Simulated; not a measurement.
According to plane-wave PAW LDA, GaSe in the hexagonal phase (P6_3/mmc; Ga on 4f, Se on 4f) relaxes to a = 3.711 Å, c = 15.739 Å. Ga has 3 nearest neighbours from 2.44 Å (trigonal pyramidal); Se has 3 nearest neighbours from 2.44 Å (trigonal pyramidal). Its formation energy from the elements is -53 kJ/mol of atoms, with no fitted shifts.

The Kohn–Sham gap is 0.85 eV (direct). The valence maximum lies at Γ and the conduction minimum at Γ. HSE06 on the same cell gives 1.81 eV. Gap from LDA with spin–orbit coupling: 0.83 eV. Electrons at the band edge weigh 0.087, 0.11, 0.11 mₑ (principal values). The hole mass is 0.075, 1.5, 1.5 mₑ (principal values).

The relaxed-ion elastic constants in GPa are C11 = 102, C12 = 27.4, C13 = 10.7, C33 = 35.2, C44 = 9.2. The elastic constants imply a Debye temperature near 223 K. Perturbation theory gives ε∞ = 8.54 (xx = yy), 7.22 (zz). Born charges are Ga +1.74, Se -1.74 e. Bader charges are Ga +0.62, Se -0.62 e.

Measured, for comparison: gap (eV) 2.02 [temperature not stated; as given in Sangtae Kim, Miso Lee, Changho Hong et al., Scientific Data (2020), doi:10.1038/s41597-020-00723-8] against 0.85 (0.83 with spin–orbit coupling); HSE06 1.81. The calculation is for a static lattice.

The cell was relaxed with LDA under the symmetry of its start. A crystal of weakly bound layers computed without a dispersion correction: the cell and the soft elastic constants depend strongly on that. The references are the lowest solids computed at this level, not always the standard phases. Spin–orbit coupling is left out wherever it is not named.

Potentials: the later of the program's two PAW sets.
